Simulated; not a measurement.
# C₂H₆ with N₂: structure and interaction energy, part 3 of 4

Gaussian basis. The steps go on from the part before.

**15. CCSD(T)/def2-TZVPPD**

The inputs:

ab/in.yaml

```yaml
crystal:
  periodic: [false, false, false]
  atoms:
    - {symbol: C, position_ang: [-0.370923, -0.726338, -0.525760]}
    - {symbol: C, position_ang: [0.207911, 0.610218, -0.955363]}
    - {symbol: H, position_ang: [0.350043, -1.305992, 0.055839]}
    - {symbol: H, position_ang: [-1.262239, -0.594920, 0.092598]}
    - {symbol: H, position_ang: [-0.657375, -1.331859, -1.388898]}
    - {symbol: H, position_ang: [-0.512614, 1.186690, -1.540375]}
    - {symbol: H, position_ang: [1.100602, 0.478363, -1.571398]}
    - {symbol: H, position_ang: [0.490895, 1.219728, -0.093818]}
    - {symbol: N, position_ang: [0.682310, -0.177651, 3.015233]}
    - {symbol: N, position_ang: [-0.028510, 0.641462, 2.911943]}
basis:
  gaussian: {orbitals: "def2-TZVPPD.json"}
correlation: {method: ccsd_t}
```

a/in.yaml

```yaml
crystal:
  periodic: [false, false, false]
  atoms:
    - {symbol: C, position_ang: [-0.370923, -0.726338, -0.525760]}
    - {symbol: C, position_ang: [0.207911, 0.610218, -0.955363]}
    - {symbol: H, position_ang: [0.350043, -1.305992, 0.055839]}
    - {symbol: H, position_ang: [-1.262239, -0.594920, 0.092598]}
    - {symbol: H, position_ang: [-0.657375, -1.331859, -1.388898]}
    - {symbol: H, position_ang: [-0.512614, 1.186690, -1.540375]}
    - {symbol: H, position_ang: [1.100602, 0.478363, -1.571398]}
    - {symbol: H, position_ang: [0.490895, 1.219728, -0.093818]}
basis:
  gaussian:
    orbitals: "def2-TZVPPD.json"
    ghost_atoms:
      - {symbol: N, position_ang: [0.682310, -0.177651, 3.015233]}
      - {symbol: N, position_ang: [-0.028510, 0.641462, 2.911943]}
correlation: {method: ccsd_t}
```

b/in.yaml

```yaml
crystal:
  periodic: [false, false, false]
  atoms:
    - {symbol: N, position_ang: [0.682310, -0.177651, 3.015233]}
    - {symbol: N, position_ang: [-0.028510, 0.641462, 2.911943]}
basis:
  gaussian:
    orbitals: "def2-TZVPPD.json"
    ghost_atoms:
      - {symbol: C, position_ang: [-0.370923, -0.726338, -0.525760]}
      - {symbol: C, position_ang: [0.207911, 0.610218, -0.955363]}
      - {symbol: H, position_ang: [0.350043, -1.305992, 0.055839]}
      - {symbol: H, position_ang: [-1.262239, -0.594920, 0.092598]}
      - {symbol: H, position_ang: [-0.657375, -1.331859, -1.388898]}
      - {symbol: H, position_ang: [-0.512614, 1.186690, -1.540375]}
      - {symbol: H, position_ang: [1.100602, 0.478363, -1.571398]}
      - {symbol: H, position_ang: [0.490895, 1.219728, -0.093818]}
correlation: {method: ccsd_t}
```

One command serves all of them, each in its own folder.

On the command line:

```bash
> dft run in.yaml --threads 4 --pin off --events-out ev --progress --plain --max-ram 9574MiB
```

Output in ab (excerpt; [...] marks lines left out):

```text
Functional definition: HF
  name "HF"
  cite "Fock, Z. Phys. 61, 126 (1930) doi:10.1007/BF01340294"
  parent pbe
[...]
1457 factors; integrals over basis functions are off by at most 8.1e-4 eV
[...]
mean field -5122.57302150 eV, -188.2510863356 hartree, gradient 1.9e-6 eV, S^2 0.000000; 0 other end points of the search recorded, 0 dependent functions left out
4 core orbitals not correlated: weight in the atoms' cores, before any rotation towards them, 1.000 or more for the frozen orbitals, at most 0.000 for the correlated occupied ones
reference -5122.57302150 eV, -188.2510863356 hartree; 12, 12 occupied and 234, 234 virtual orbitals, 1457 factors
second order -20.23829610 eV of doubles, -0.00000000 eV of singles
cycle   1  -20.35221701 eV  change   -1.1e-1 eV  update   9.9e-2
[...]
cycle   8  -21.05448103 eV  change   -2.9e-5 eV  update   1.8e-5
perturbative correction -0.87125041 eV, -0.0320178621 hartree
Total energy: -5144.49875295 eV, -189.0568421043 hartree
```

Log of a (excerpt; [...] marks lines left out):

```text
[... 4 set-up lines as earlier in the session ...]
[...]
1457 factors; integrals over basis functions are off by at most 8.1e-4 eV
[...]
mean field -2156.82608658 eV, -79.2618967325 hartree, gradient 6.6e-7 eV, S^2 0.000000; 0 other end points of the search recorded, 0 dependent functions left out
2 core orbitals not correlated: weight in the atoms' cores, before any rotation towards them, 1.000 or more for the frozen orbitals, at most 0.000 for the correlated occupied ones
reference -2156.82608658 eV, -79.2618967325 hartree; 7, 7 occupied and 241, 241 virtual orbitals, 1457 factors
second order -10.07666156 eV of doubles, -0.00000000 eV of singles
cycle   1  -10.64574065 eV  change   -5.7e-1 eV  update   5.7e-2
[...]
cycle   8  -10.92866278 eV  change   -4.1e-6 eV  update   6.5e-6
perturbative correction -0.36734372 eV, -0.0134996328 hartree
Total energy: -2168.12209308 eV, -79.6770173146 hartree
```

Log of b (excerpt; [...] marks lines left out):

```text
[... 4 set-up lines as earlier in the session ...]
[...]
1463 factors; integrals over basis functions are off by at most 8.1e-4 eV
[...]
mean field -2965.76691652 eV, -108.9899239132 hartree, gradient 9.7e-7 eV, S^2 0.000000; 0 other end points of the search recorded, 0 dependent functions left out
2 core orbitals not correlated: weight in the atoms' cores, before any rotation towards them, 1.000 or more for the frozen orbitals, at most 0.000 for the correlated occupied ones
reference -2965.76691652 eV, -108.9899239132 hartree; 5, 5 occupied and 243, 243 virtual orbitals, 1463 factors
second order -10.11384052 eV of doubles, -0.00000000 eV of singles
cycle   1  -9.67001180 eV  change    4.4e-1 eV  update   8.1e-2
[...]
cycle   8  -10.08889418 eV  change   -1.2e-5 eV  update   8.3e-6
perturbative correction -0.49736613 eV, -0.0182778682 hartree
Total energy: -2976.35317683 eV, -109.3789618040 hartree
```

They took 48 s (ab), 23 s (a), 16 s (b) on 4 threads of Intel Xeon Platinum 8488C, shared host; peak memory 5.6 GiB.

E(ab) − E(a) − E(b) = -23 meV.

**16. MP2/def2-QZVPPD**

Changes to ab/in.yaml since step 15:

```diff
@@ -14,3 +14,3 @@
 basis:
-  gaussian: {orbitals: "def2-TZVPPD.json"}
-correlation: {method: ccsd_t}
+  gaussian: {orbitals: "def2-QZVPPD.json"}
+correlation: {method: mp2}
```

Changes to a/in.yaml since step 15:

```diff
@@ -13,3 +13,3 @@
   gaussian:
-    orbitals: "def2-TZVPPD.json"
+    orbitals: "def2-QZVPPD.json"
     ghost_atoms:
@@ -17,2 +17,2 @@
       - {symbol: N, position_ang: [-0.028510, 0.641462, 2.911943]}
-correlation: {method: ccsd_t}
+correlation: {method: mp2}
```

Changes to b/in.yaml since step 15:

```diff
@@ -7,3 +7,3 @@
   gaussian:
-    orbitals: "def2-TZVPPD.json"
+    orbitals: "def2-QZVPPD.json"
     ghost_atoms:
@@ -17,2 +17,2 @@
       - {symbol: H, position_ang: [0.490895, 1.219728, -0.093818]}
-correlation: {method: ccsd_t}
+correlation: {method: mp2}
```

Each run has its own folder and the same command.

On the command line:

```bash
> dft run in.yaml --threads 4 --pin off --events-out ev --progress --plain --max-ram 9574MiB
```

Output in ab (excerpt; [...] marks lines left out):

```text
[... 4 set-up lines as earlier in the session ...]
[...]
2592 factors; integrals over basis functions are off by at most 9.5e-4 eV
[...]
mean field -5122.79598774 eV, -188.2592801935 hartree, gradient 2.7e-6 eV, S^2 0.000000; 0 other end points of the search recorded, 0 dependent functions left out
4 core orbitals not correlated: weight in the atoms' cores, before any rotation towards them, 1.000 or more for the frozen orbitals, at most 0.000 for the correlated occupied ones
reference -5122.79598774 eV, -188.2592801935 hartree; 12, 12 occupied and 434, 434 virtual orbitals, 2592 factors
second order -21.49399595 eV of doubles, -0.00000000 eV of singles
Total energy: -5144.28998369 eV, -189.0491699755 hartree
```

Log of a (excerpt; [...] marks lines left out):

```text
[... 4 set-up lines as earlier in the session ...]
[...]
2592 factors; integrals over basis functions are off by at most 9.5e-4 eV
[...]
mean field -2156.93475441 eV, -79.2658902017 hartree, gradient 5.8e-7 eV, S^2 0.000000; 0 other end points of the search recorded, 0 dependent functions left out
2 core orbitals not correlated: weight in the atoms' cores, before any rotation towards them, 1.000 or more for the frozen orbitals, at most 0.000 for the correlated occupied ones
reference -2156.93475441 eV, -79.2658902017 hartree; 7, 7 occupied and 441, 441 virtual orbitals, 2592 factors
second order -10.66421609 eV of doubles, -0.00000000 eV of singles
Total energy: -2167.59897050 eV, -79.6577929143 hartree
```

b printed (excerpt; [...] marks lines left out):

```text
[... 4 set-up lines as earlier in the session ...]
[...]
2592 factors; integrals over basis functions are off by at most 9.5e-4 eV
[...]
mean field -2965.88121169 eV, -108.9941241830 hartree, gradient 2.5e-6 eV, S^2 0.000000; 0 other end points of the search recorded, 0 dependent functions left out
2 core orbitals not correlated: weight in the atoms' cores, before any rotation towards them, 1.000 or more for the frozen orbitals, at most 0.000 for the correlated occupied ones
reference -2965.88121169 eV, -108.9941241830 hartree; 5, 5 occupied and 443, 443 virtual orbitals, 2592 factors
second order -10.77993453 eV of doubles, -0.00000000 eV of singles
Total energy: -2976.66114621 eV, -109.3902794699 hartree
```

They took 14 s (ab), 11 s (a), 11 s (b) on 4 threads of Intel Xeon Platinum 8488C, shared host; peak memory 1.8 GiB.

Interaction energy, ab − a − b: -30 meV.

**17. Hartree-Fock/STO-3G**

Changes to ab/in.yaml since step 16:

```diff
@@ -14,3 +14,3 @@
 basis:
-  gaussian: {orbitals: "def2-QZVPPD.json"}
-correlation: {method: mp2}
+  gaussian: {orbitals: STO-3G}
+hamiltonian: {xc: hf}
```

Changes to a/in.yaml since step 16:

```diff
@@ -13,3 +13,3 @@
   gaussian:
-    orbitals: "def2-QZVPPD.json"
+    orbitals: STO-3G
     ghost_atoms:
@@ -17,2 +17,2 @@
       - {symbol: N, position_ang: [-0.028510, 0.641462, 2.911943]}
-correlation: {method: mp2}
+hamiltonian: {xc: hf}
```

Changes to b/in.yaml since step 16:

```diff
@@ -7,3 +7,3 @@
   gaussian:
-    orbitals: "def2-QZVPPD.json"
+    orbitals: STO-3G
     ghost_atoms:
@@ -17,2 +17,2 @@
       - {symbol: H, position_ang: [0.490895, 1.219728, -0.093818]}
-correlation: {method: mp2}
+hamiltonian: {xc: hf}
```

One command serves all of them, each in its own folder.

On the command line:

```bash
> dft run in.yaml --threads 4 --pin off --events-out ev --progress --plain --max-ram 9574MiB
```

Log of ab (excerpt; [...] marks lines left out):

```text
[... 4 set-up lines as earlier in the session ...]
[...]
353 factors; integrals over basis functions are off by at most 3.1e-5 eV
[...]
mean field -5055.84392296 eV, -185.7988371947 hartree, gradient 2.4e-5 eV, S^2 0.000000; 0 other end points of the search recorded, 0 dependent functions left out
reference -5055.84392296 eV, -185.7988371947 hartree; 16, 16 occupied and 10, 10 virtual orbitals, 353 factors
Total energy: -5055.84392296 eV, -185.7988371947 hartree
```

Log of a (excerpt; [...] marks lines left out):

```text
[... 4 set-up lines as earlier in the session ...]
[...]
314 factors; integrals over basis functions are off by at most 1.0e-3 eV
[...]
mean field -2130.80490600 eV, -78.3056359841 hartree, gradient 1.1e-5 eV, S^2 0.000000; 0 other end points of the search recorded, 0 dependent functions left out
reference -2130.80490600 eV, -78.3056359841 hartree; 9, 9 occupied and 17, 17 virtual orbitals, 314 factors
Total energy: -2130.80490600 eV, -78.3056359841 hartree
```

b printed (excerpt; [...] marks lines left out):

```text
[... 4 set-up lines as earlier in the session ...]
[...]
290 factors; integrals over basis functions are off by at most 2.7e-3 eV
[...]
mean field -2925.04762909 eV, -107.4935177005 hartree, gradient 6.9e-5 eV, S^2 0.000000; 0 other end points of the search recorded, 0 dependent functions left out
reference -2925.04762909 eV, -107.4935177005 hartree; 7, 7 occupied and 19, 19 virtual orbitals, 290 factors
Total energy: -2925.04762909 eV, -107.4935177005 hartree
```

They took 0.1 s (ab), 0.1 s (a), 0.1 s (b) on 4 threads of Intel Xeon Platinum 8488C, shared host.

E(ab) − E(a) − E(b) = +9 meV.

**18. PBE-D4/STO-3G**

Each input of step 17 (ab, a, b) changes in the same lines:

```diff
-hamiltonian: {xc: hf}
+hamiltonian: {xc: pbe, dispersion: d4}
```

The same command starts each run, in its folder.

On the command line:

```bash
> dft run in.yaml --threads 4 --pin off --events-out ev --progress --plain --max-ram 9574MiB
```

ab printed (excerpt; [...] marks lines left out):

```text
[... 4 set-up lines as earlier in the session ...]
[...]
353 factors; integrals over basis functions are off by at most 3.1e-5 eV
[...]
mean field -5079.79398071 eV, -186.6789855830 hartree, gradient 6.5e-5 eV, S^2 0.000000; 0 other end points of the search recorded, 0 dependent functions left out
reference -5079.79400147 eV, -186.6789863458 hartree; 16, 16 occupied and 10, 10 virtual orbitals, 353 factors
Total energy: -5079.89890387 eV, -186.6828414381 hartree
```

Output in a (excerpt; [...] marks lines left out):

```text
[... 4 set-up lines as earlier in the session ...]
[...]
314 factors; integrals over basis functions are off by at most 1.0e-3 eV
[...]
mean field -2143.08626562 eV, -78.7569676256 hartree, gradient 2.9e-5 eV, S^2 0.000000; 0 other end points of the search recorded, 0 dependent functions left out
reference -2143.08628539 eV, -78.7569683521 hartree; 9, 9 occupied and 17, 17 virtual orbitals, 314 factors
Total energy: -2143.15959775 eV, -78.7596625316 hartree
```

Log of b (excerpt; [...] marks lines left out):

```text
[... 4 set-up lines as earlier in the session ...]
[...]
290 factors; integrals over basis functions are off by at most 2.7e-3 eV
[...]
mean field -2936.70497666 eV, -107.9219173222 hartree, gradient 3.9e-6 eV, S^2 0.000000; 0 other end points of the search recorded, 0 dependent functions left out
reference -2936.70498650 eV, -107.9219176839 hartree; 7, 7 occupied and 19, 19 virtual orbitals, 290 factors
Total energy: -2936.71487365 eV, -107.9222810299 hartree
```

Times: 0.2 s (ab), 0.2 s (a), 0.2 s (b) on 4 threads of Intel Xeon Platinum 8488C, shared host.

E(ab) − E(a) − E(b) = -24 meV.

**19. B3LYP-D4/6-31G**

Changes to ab/in.yaml since step 18:

```diff
@@ -14,3 +14,3 @@
 basis:
-  gaussian: {orbitals: STO-3G}
-hamiltonian: {xc: pbe, dispersion: d4}
+  gaussian: {orbitals: 6-31G}
+hamiltonian: {xc: {name: B3LYP}, dispersion: d4}
```

Changes to a/in.yaml since step 18:

```diff
@@ -13,3 +13,3 @@
   gaussian:
-    orbitals: STO-3G
+    orbitals: 6-31G
     ghost_atoms:
@@ -17,2 +17,2 @@
       - {symbol: N, position_ang: [-0.028510, 0.641462, 2.911943]}
-hamiltonian: {xc: pbe, dispersion: d4}
+hamiltonian: {xc: {name: B3LYP}, dispersion: d4}
```

Changes to b/in.yaml since step 18:

```diff
@@ -7,3 +7,3 @@
   gaussian:
-    orbitals: STO-3G
+    orbitals: 6-31G
     ghost_atoms:
@@ -17,2 +17,2 @@
       - {symbol: H, position_ang: [0.490895, 1.219728, -0.093818]}
-hamiltonian: {xc: pbe, dispersion: d4}
+hamiltonian: {xc: {name: B3LYP}, dispersion: d4}
```

One command serves all of them, each in its own folder.

On the command line:

```bash
> dft run in.yaml --threads 4 --pin off --events-out ev --progress --plain --max-ram 9574MiB
```

Output in ab (excerpt; [...] marks lines left out):

```text
[... 6 set-up lines as earlier in the session ...]
[...]
714 factors; integrals over basis functions are off by at most 1.9e-4 eV
[...]
mean field -5150.61094772 eV, -189.2814611190 hartree, gradient 3.3e-5 eV, S^2 0.000000; 0 other end points of the search recorded, 0 dependent functions left out
reference -5150.61112651 eV, -189.2814676897 hartree; 16, 16 occupied and 32, 32 virtual orbitals, 714 factors
Total energy: -5150.77393377 eV, -189.2874507460 hartree
```

Output in a (excerpt; [...] marks lines left out):

```text
[... 6 set-up lines as earlier in the session ...]
[...]
618 factors; integrals over basis functions are off by at most 7.1e-4 eV
[...]
mean field -2171.81304217 eV, -79.8126571919 hartree, gradient 7.7e-5 eV, S^2 0.000000; 0 other end points of the search recorded, 0 dependent functions left out
reference -2171.81320061 eV, -79.8126630145 hartree; 9, 9 occupied and 39, 39 virtual orbitals, 618 factors
Total energy: -2171.93007586 eV, -79.8169581008 hartree
```

b printed (excerpt; [...] marks lines left out):

```text
[... 6 set-up lines as earlier in the session ...]
[...]
626 factors; integrals over basis functions are off by at most 7.4e-4 eV
[...]
mean field -2978.81435688 eV, -109.4694085023 hartree, gradient 1.4e-5 eV, S^2 0.000000; 0 other end points of the search recorded, 0 dependent functions left out
reference -2978.81449309 eV, -109.4694135079 hartree; 7, 7 occupied and 41, 41 virtual orbitals, 626 factors
Total energy: -2978.83051963 eV, -109.4700024726 hartree
```

They took 0.3 s (ab), 0.25 s (a), 0.3 s (b) on 4 threads of Intel Xeon Platinum 8488C, shared host.

E(ab) − E(a) − E(b) = -13 meV.

**20. SPW92/def2-SVP**

Changes to ab/in.yaml since step 19:

```diff
@@ -14,3 +14,3 @@
 basis:
-  gaussian: {orbitals: 6-31G}
-hamiltonian: {xc: {name: B3LYP}, dispersion: d4}
+  gaussian: {orbitals: def2-SVP}
+hamiltonian: {xc: lda}
```

Changes to a/in.yaml since step 19:

```diff
@@ -13,3 +13,3 @@
   gaussian:
-    orbitals: 6-31G
+    orbitals: def2-SVP
     ghost_atoms:
@@ -17,2 +17,2 @@
       - {symbol: N, position_ang: [-0.028510, 0.641462, 2.911943]}
-hamiltonian: {xc: {name: B3LYP}, dispersion: d4}
+hamiltonian: {xc: lda}
```

Changes to b/in.yaml since step 19:

```diff
@@ -7,3 +7,3 @@
   gaussian:
-    orbitals: 6-31G
+    orbitals: def2-SVP
     ghost_atoms:
@@ -17,2 +17,2 @@
       - {symbol: H, position_ang: [0.490895, 1.219728, -0.093818]}
-hamiltonian: {xc: {name: B3LYP}, dispersion: d4}
+hamiltonian: {xc: lda}
```

One command serves all of them, each in its own folder.

On the command line:

```bash
> dft run in.yaml --threads 4 --pin off --events-out ev --progress --plain --max-ram 9574MiB
```

Output in ab (excerpt; [...] marks lines left out):

```text
Functional definition: SPW92
  name "SPW92"
  cite "Dirac, Proc. Camb. Phil. Soc. 26, 376 (1930) doi:10.1017/S0305004100016108"
  cite "Slater, Phys. Rev. 81, 385 (1951) doi:10.1103/PhysRev.81.385"
  cite "Perdew & Wang, Phys. Rev. B 45, 13244 (1992) doi:10.1103/PhysRevB.45.13244"
[...]
1008 factors; their error is unknown
[...]
mean field -5102.90881127 eV, -187.5284399384 hartree, gradient 3.5e-5 eV, S^2 0.000000; 0 other end points of the search recorded, 0 dependent functions left out
reference -5102.90883742 eV, -187.5284408994 hartree; 16, 16 occupied and 70, 70 virtual orbitals, 1008 factors
Total energy: -5102.90883742 eV, -187.5284408994 hartree
```

Log of a (excerpt; [...] marks lines left out):

```text
[... 5 set-up lines as earlier in the session ...]
[...]
876 factors; their error is unknown
[...]
mean field -2149.00176057 eV, -78.9743580551 hartree, gradient 5.7e-5 eV, S^2 0.000000; 0 other end points of the search recorded, 0 dependent functions left out
reference -2149.00178610 eV, -78.9743589936 hartree; 9, 9 occupied and 77, 77 virtual orbitals, 876 factors
Total energy: -2149.00178610 eV, -78.9743589936 hartree
```

Output in b (excerpt; [...] marks lines left out):

```text
[... 5 set-up lines as earlier in the session ...]
[...]
794 factors; their error is unknown
[...]
mean field -2953.87229454 eV, -108.5528046178 hartree, gradient 6.8e-6 eV, S^2 0.000000; 0 other end points of the search recorded, 0 dependent functions left out
reference -2953.87231551 eV, -108.5528053884 hartree; 7, 7 occupied and 79, 79 virtual orbitals, 794 factors
Total energy: -2953.87231551 eV, -108.5528053884 hartree
```

Wall times: 0.25 s (ab), 0.2 s (a), 0.2 s (b) on 4 threads of Intel Xeon Platinum 8488C, shared host.

E(ab) − E(a) − E(b) = -35 meV.

**21. PBE-D4/def2-SVP**

The same edit goes into each in.yaml of step 20 (ab, a, b):

```diff
-hamiltonian: {xc: lda}
+hamiltonian: {xc: pbe, dispersion: d4}
```

Each run has its own folder and the same command.

On the command line:

```bash
> dft run in.yaml --threads 4 --pin off --events-out ev --progress --plain --max-ram 9574MiB
```

Log of ab (excerpt; [...] marks lines left out):

```text
[... 4 set-up lines as earlier in the session ...]
[...]
1008 factors; their error is unknown
[...]
mean field -5141.90241961 eV, -188.9614286141 hartree, gradient 3.4e-5 eV, S^2 0.000000; 0 other end points of the search recorded, 0 dependent functions left out
reference -5141.90244763 eV, -188.9614296438 hartree; 16, 16 occupied and 70, 70 virtual orbitals, 1008 factors
Total energy: -5142.00735004 eV, -188.9652847361 hartree
```

Log of a (excerpt; [...] marks lines left out):

```text
[... 4 set-up lines as earlier in the session ...]
[...]
876 factors; their error is unknown
[...]
mean field -2167.13121912 eV, -79.6406033682 hartree, gradient 5.7e-5 eV, S^2 0.000000; 0 other end points of the search recorded, 0 dependent functions left out
reference -2167.13124656 eV, -79.6406043766 hartree; 9, 9 occupied and 77, 77 virtual orbitals, 876 factors
Total energy: -2167.20455891 eV, -79.6432985561 hartree
```

Log of b (excerpt; [...] marks lines left out):

```text
[... 4 set-up lines as earlier in the session ...]
[...]
794 factors; their error is unknown
[...]
mean field -2974.76782254 eV, -109.3207011084 hartree, gradient 7.7e-6 eV, S^2 0.000000; 0 other end points of the search recorded, 0 dependent functions left out
reference -2974.76784476 eV, -109.3207019249 hartree; 7, 7 occupied and 79, 79 virtual orbitals, 794 factors
Total energy: -2974.77773191 eV, -109.3210652710 hartree
```

They took 0.35 s (ab), 0.3 s (a), 0.3 s (b) on 4 threads of Intel Xeon Platinum 8488C, shared host.

Interaction energy, ab − a − b: -25 meV.

[end of part 3 of 4]
